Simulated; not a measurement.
One crystal and one scan (energy against volume) at two levels, PBEsol (plane waves to 420 eV, PAW, scalar-relativistic) and PBE (plane waves to 420 eV, PAW, scalar-relativistic), each from its own relaxed cell and on its own mesh. The cell shown is that of PBEsol.

Ba (bcc, W type)

```
Ba
1.0
   -2.44026     2.44026     2.44026
    2.44026    -2.44026     2.44026
    2.44026     2.44026    -2.44026
Ba
1
Cartesian
  0.00000   0.00000   0.00000
```

E(V) scan at fixed shape, V₀ the volume above. Symmetry pins the atoms to their sites.

The energy includes the smearing's −TS. Ba was relaxed with its symmetry unable to fall. The relaxation of Ba began in Cmcm and ended in this group. Percentages come from the unrounded values. Both scans cover V/V₀ from 0.900 to 1.100.

Results of PBEsol:

| Quantity | Value |
|---|---|
| Lattice constant a (Å) | 4.881 |
| Bulk modulus B₀ (third-order Birch-Murnaghan fit) (GPa) | 9.2 |

**Question.** What does PBE give for the same quantities?

**Answer.** 
```json
[
 {"quantity": "Lattice constant a (Å)", "PBE": "5.021", "PBEsol − PBE": "-0.140 (-2.8 %)"},
 {"quantity": "Bulk modulus B₀ (third-order Birch-Murnaghan fit) (GPa)", "PBE": "8.8", "PBEsol − PBE": "+0.4 (+5 %)"}
]
```

PBEsol gives the higher value for: bulk modulus B₀. PBEsol gives the lower value for: lattice constant a. For the lattice constant a the reference is 4.995 Å (measured, corrected to the static lattice; as given in Gábor I. Csonka, John P. Perdew, Adrienn Ruzsinszky et al., Physical Review B (2009), arXiv:0903.4037): PBE lies nearer. For the bulk modulus B₀ the reference is 9.34 GPa (measured, corrected to the static lattice; as given in H. Levämäki, M. P. J. Punkkinen, K. Kokko et al., Physical Review B (2014), arXiv:1402.3671): within its tolerance of 13.5 % it doesn't tell which level is nearer.  Neither level is exact: the differences show how much the result hangs on the functional.

(Under strain, the slope of the energy per volume gives the stress and its curvature an elastic modulus.)
